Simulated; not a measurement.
Zinc-blende GaSb, treated with r²SCAN0 (plane waves, PAW).

Total energies, extrapolated to zero smearing (they compare only within this program, potentials and cutoff):

| system | energy (eV/atom) |
|---|---|
| zinc-blende GaSb, relaxed | -5144.3680 |
| α-phase Ga | -3789.0895 |
| rhombohedral A7 Sb | -6499.0241 |

Problem. Work out the formation enthalpy per atom.

Solution. ΔH_f ≈ ΔE = -5144.3680 − [1 × (-3789.0895) + 1 × (-6499.0241)]/2 = -0.311 eV/atom (0 K, no vibrations). The reference value is -0.22 eV/atom (measured, 298 K, not corrected to a static lattice; as tabulated in Zhang et al. (2018), doi:10.1038/s41524-018-0065-z), a difference of -0.091 eV/atom.

Spin–orbit coupling is left out; its size isn't shown.

The PAW data were made under PBE.
